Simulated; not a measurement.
# SiN (doublet): correlated methods under varied settings at distance Si1–N2 = 1.375 Å, part 2 of 2

Gaussian basis; the settings change from run to run.

**5. BCCD(T) on ROHF/cc-pVDZ**

Input file in.yaml:

```yaml
crystal:
  periodic: [false, false, false]
  atoms:
    - {symbol: Si, position_ang: [0.000000, 0.000000, 0.000000]}
    - {symbol: N, position_ang: [0.000000, 0.000000, 1.375000]}
basis:
  gaussian: {orbitals: cc-pVDZ, point_charges: [{charge: -1.00, position_ang: [4.274, -0.437, 0.516]}]}
magnetization: {spin_polarized: false, initial_magnetization: 1}
correlation: {method: bccd_t, electrons: valence}
scf: {lower_state_search: full}
output: {forces: true}
```

The run is started by

```console
$ dft run in.yaml --threads 1 --pin off --events-out ev --progress --plain --max-ram 2393MiB
```

Output:

```text
Functional definition: HF
  name "HF"
  cite "Fock, Z. Phys. 61, 126 (1930) doi:10.1007/BF01340294"
  parent pbe
  exchange = exact_x
  correlation = 0
321 factors; integrals over basis functions are off by at most 8.7e-4 eV
mean field evaluation 1: about -9332.8880 eV, gradient 4.3e1 eV
mean field evaluation 2: about -9332.8939 eV, gradient 4.3e1 eV
mean field evaluation 4: about -9338.6370 eV, gradient 2.8e0 eV
mean field evaluation 8: about -9339.2424 eV, gradient 1.5e0 eV
mean field evaluation 16: about -9339.3154 eV, gradient 3.7e-6 eV
mean field evaluation 32: about -9339.3154 eV, gradient 8.7e-3 eV
mean field evaluation 64: about -9338.7534 eV, gradient 1.0e-4 eV
mean field evaluation 96: about -9313.4721 eV, gradient 5.3e1 eV
mean field evaluation 128: about -9339.2731 eV, gradient 1.6e0 eV
mean field evaluation 160: about -9339.3061 eV, gradient 1.7e-1 eV
mean field evaluation 192: about -9338.8616 eV, gradient 2.1e-1 eV
mean field evaluation 224: about -9338.8311 eV, gradient 2.2e0 eV
mean field evaluation 256: about -9332.8728 eV, gradient 3.0e1 eV
mean field evaluation 288: about -9331.4426 eV, gradient 3.8e-2 eV
mean field evaluation 320: about -9330.8540 eV, gradient 4.9e0 eV
mean field evaluation 352: about -9339.3154 eV, gradient 2.8e-3 eV
mean field evaluation 384: about -9332.5996 eV, gradient 9.8e-1 eV
mean field -9339.31544658 eV, -343.2135122466 hartree, gradient 3.7e-6 eV, S^2 0.750000; 16 other end points of the search recorded, 0 dependent functions left out
mean field evaluation 416: about -9339.5145 eV, gradient 1.7e-4 eV
mean field evaluation 448: about -9336.1989 eV, gradient 9.0e0 eV
determinant -9339.31544658 eV, -343.2135122466 hartree, with singles and doubles -9345.75541265 eV, -343.4501766342 hartree
determinant -9338.84119555 eV, -343.1960838427 hartree, with singles and doubles -9344.79516024 eV, -343.4148880090 hartree
determinant -9338.75342717 eV, -343.1928584141 hartree, with singles and doubles -9344.66337070 eV, -343.4100448330 hartree
6 core orbitals not correlated: weight in the atoms' cores, before any rotation towards them, 1.000 or more for the frozen orbitals, at most 0.000 for the correlated occupied ones
reference -9339.31544658 eV, -343.2135122466 hartree; 5, 4 occupied and 21, 22 virtual orbitals, 321 factors
second order -5.62725778 eV of doubles, -0.08387027 eV of singles
cycle   1  -6.37653789 eV  change    6.3e-2 eV  update   3.0e-2
cycle   2  -6.41213150 eV  change   -3.6e-2 eV  update   1.0e-2
cycle   3  -6.40078055 eV  change    1.1e-2 eV  update   7.5e-3
cycle   4  -6.39219424 eV  change    8.6e-3 eV  update   5.7e-3
cycle   5  -6.38928608 eV  change    2.9e-3 eV  update   4.2e-3
cycle   6  -6.38789545 eV  change    1.4e-3 eV  update   2.6e-3
cycle   7  -6.38675093 eV  change    1.1e-3 eV  update   1.7e-3
cycle   8  -6.38682540 eV  change   -7.4e-5 eV  update   1.3e-3
cycle   9  -6.38745889 eV  change   -6.3e-4 eV  update   9.6e-4
cycle  10  -6.38752008 eV  change   -6.1e-5 eV  update   5.3e-4
cycle  11  -6.38767728 eV  change   -1.6e-4 eV  update   2.6e-4
cycle  12  -6.38758988 eV  change    8.7e-5 eV  update   1.3e-4
cycle  13  -6.38754088 eV  change    4.9e-5 eV  update   6.6e-5
cycle  14  -6.38751828 eV  change    2.3e-5 eV  update   3.3e-5
cycle  15  -6.38752909 eV  change   -1.1e-5 eV  update   1.9e-5
cycle  16  -6.38753433 eV  change   -5.2e-6 eV  update   8.7e-6
cycle  17  -6.38753794 eV  change   -3.6e-6 eV  update   3.0e-6
cycle  18  -6.38753807 eV  change   -1.3e-7 eV  update   1.6e-6
cycle  19  -6.38753854 eV  change   -4.7e-7 eV  update   8.0e-7
cycle  20  -6.38753836 eV  change    1.8e-7 eV  update   4.6e-7
cycle  21  -6.38753841 eV  change   -4.6e-8 eV  update   3.3e-7
cycle  22  -6.38753858 eV  change   -1.7e-7 eV  update   2.2e-7
perturbative correction -0.34975189 eV, -0.0128531449 hartree
the calculation of the forces begins
Total energy: -9346.05273705 eV, -343.4611031046 hartree
Atom 0 at     0.000000     0.000000     0.000000 Å, force     0.301669    -0.030844   -18.595477 eV/Å
Atom 1 at     0.000000     0.000000     1.375000 Å, force    -0.227228     0.023233    18.677567 eV/Å
Dipole moment:     0.189069    -0.019332    -0.357725 e Å
```

Run time: 2.7 s. Hardware: 1 thread of Arm Neoverse V1, shared host.

From the report: correlation -6.7373 eV; largest double amplitude 0.07.

**6. BCCD/aug-cc-pVDZ**

Input file in.yaml:

```yaml
crystal:
  periodic: [false, false, false]
  atoms:
    - {symbol: Si, position_ang: [0.000000, 0.000000, 0.000000]}
    - {symbol: N, position_ang: [0.000000, 0.000000, 1.375000]}
basis:
  gaussian: {orbitals: aug-cc-pVDZ}
magnetization: {spin_polarized: true, initial_magnetization: 1}
hamiltonian: {xc: {name: B3LYP}}
correlation: {method: bccd, electrons: outside_noble_gas}
accuracy: high
scf: {lower_state_search: off}
```

The command is unchanged.

Output:

```text
Functional definition: B3LYP
  name "B3LYP"
  cite "Stephens, Devlin, Chabalowski & Frisch, J. Phys. Chem. 98, 11623 (1994) doi:10.1021/j100096a001"
  cite "Becke, Phys. Rev. A 38, 3098 (1988) doi:10.1103/PhysRevA.38.3098"
  cite "Lee, Yang & Parr, Phys. Rev. B 37, 785 (1988) doi:10.1103/PhysRevB.37.785"
  cite "Vosko, Wilk & Nusair, Can. J. Phys. 58, 1200 (1980) doi:10.1139/p80-159"
  parameter a0 = 0.2
  parameter ax = 0.72
  parameter ac = 0.81
  exchange = (1 - a0 - ax)*slater_x + ax*b88_x + a0*exact_x
  correlation = (1 - ac)*vwn_rpa_c + ac*lyp_c
these checks for a lower state are left out or cut short: stability, starts, cluster_reference, orbital_swaps, neighbouring_geometries, increment
877 factors; integrals over basis functions are off by at most 3.3e-9 eV
mean field evaluation 1: about -9342.4485 eV, gradient 6.4e1 eV
mean field evaluation 2: about -9342.5127 eV, gradient 6.4e1 eV
mean field evaluation 4: about -9356.2021 eV, gradient 3.0e1 eV
mean field evaluation 8: about -9362.9882 eV, gradient 9.0e-1 eV
mean field evaluation 16: about -9363.0061 eV, gradient 6.9e-5 eV
mean field -9363.00608469 eV, -344.0841271389 hartree, gradient 7.4e-8 eV, S^2 0.760146; 0 other end points of the search recorded, 0 dependent functions left out
6 core orbitals not correlated: weight in the atoms' cores, before any rotation towards them, 1.000 or more for the frozen orbitals, at most 0.000 for the correlated occupied ones
reference -9338.84094116 eV, -343.1960744939 hartree; 5, 4 occupied and 39, 40 virtual orbitals, 877 factors
second order -6.90914440 eV of doubles, -0.26560941 eV of singles
cycle   1  -6.63251424 eV  change    5.4e-1 eV  update   1.2e-1
cycle   2  -6.96563761 eV  change   -3.3e-1 eV  update   4.3e-2
cycle   3  -7.03862169 eV  change   -7.3e-2 eV  update   1.6e-2
cycle   4  -7.05270443 eV  change   -1.4e-2 eV  update   8.9e-3
cycle   5  -7.05514700 eV  change   -2.4e-3 eV  update   4.5e-3
cycle   6  -7.05387600 eV  change    1.3e-3 eV  update   2.7e-3
cycle   7  -7.05233323 eV  change    1.5e-3 eV  update   1.6e-3
cycle   8  -7.05192945 eV  change    4.0e-4 eV  update   8.6e-4
cycle   9  -7.05145755 eV  change    4.7e-4 eV  update   4.3e-4
cycle  10  -7.05108918 eV  change    3.7e-4 eV  update   2.0e-4
cycle  11  -7.05106834 eV  change    2.1e-5 eV  update   9.0e-5
cycle  12  -7.05098159 eV  change    8.7e-5 eV  update   4.5e-5
cycle  13  -7.05099442 eV  change   -1.3e-5 eV  update   2.3e-5
cycle  14  -7.05099131 eV  change    3.1e-6 eV  update   1.3e-5
cycle  15  -7.05098573 eV  change    5.6e-6 eV  update   6.7e-6
cycle  16  -7.05098590 eV  change   -1.7e-7 eV  update   3.0e-6
cycle  17  -7.05098557 eV  change    3.3e-7 eV  update   1.3e-6
cycle  18  -7.05098473 eV  change    8.3e-7 eV  update   4.8e-7
cycle  19  -7.05098483 eV  change   -1.0e-7 eV  update   1.9e-7
cycle  20  -7.05098487 eV  change   -3.8e-8 eV  update   9.1e-8
cycle  21  -7.05098482 eV  change    4.9e-8 eV  update   4.8e-8
cycle  22  -7.05098481 eV  change    1.2e-8 eV  update   3.0e-8
cycle  23  -7.05098459 eV  change    2.2e-7 eV  update   9.8e-8
cycle  24  -7.05098464 eV  change   -5.1e-8 eV  update   3.4e-8
cycle  25  -7.05098461 eV  change    2.6e-8 eV  update   1.4e-8
cycle  26  -7.05098462 eV  change   -4.6e-9 eV  update   5.8e-9
cycle  27  -7.05098462 eV  change  -3.1e-10 eV  update   2.8e-9
cycle  28  -7.05098462 eV  change  -3.2e-11 eV  update   1.4e-9
cycle  29  -7.05098462 eV  change   2.4e-10 eV  update  5.4e-10
Total energy: -9345.89192578 eV, -343.4551933993 hartree
Checks for a lower state left out: stability, starts, cluster_reference, orbital_swaps, neighbouring_geometries, increment
```

It took 4.4 s on 1 thread of Arm Neoverse V1, shared host.

From the report: ⟨S²⟩ of the determinant 0.760 (pure doublet: 0.75); correlation -7.0510 eV; largest double amplitude 0.05.

**7. All runs side by side**

```csv
level,correlated,functions,energy (eV),time
BCCD on ROHF/def2-SVPD (relativity set),outside noble gas,44,-9357.7784,8 s
CCSD/def2-mTZVP (on r2SCAN orbitals),all,41,-9347.8938,3.2 s
BCCD(T) on UHF/cc-pVDZ (relativity set),all,32,-9361.7281,3.9 s
BCCD(T) on ROHF/cc-pVDZ (beside a point charge),valence,32,-9346.0527,2.7 s
BCCD/aug-cc-pVDZ (on B3LYP orbitals),outside noble gas,50,-9345.8919,4.4 s
```

**8. What came out**

This closing draws on all 2 parts.

| quantity | value |
| --- | --- |
| runs | 5 |
| quickest | BCCD(T) on ROHF/cc-pVDZ (beside a point charge), 2.7 s |
| slowest | BCCD on ROHF/def2-SVPD (relativity set), 8 s |

In words: Total energies in different bases, with other cores or another treatment of relativity can't be set against each other. BCCD on ROHF/def2-SVPD (relativity set) took 3 times as long as BCCD(T) on ROHF/cc-pVDZ (beside a point charge); the jobs differ in more than the method.
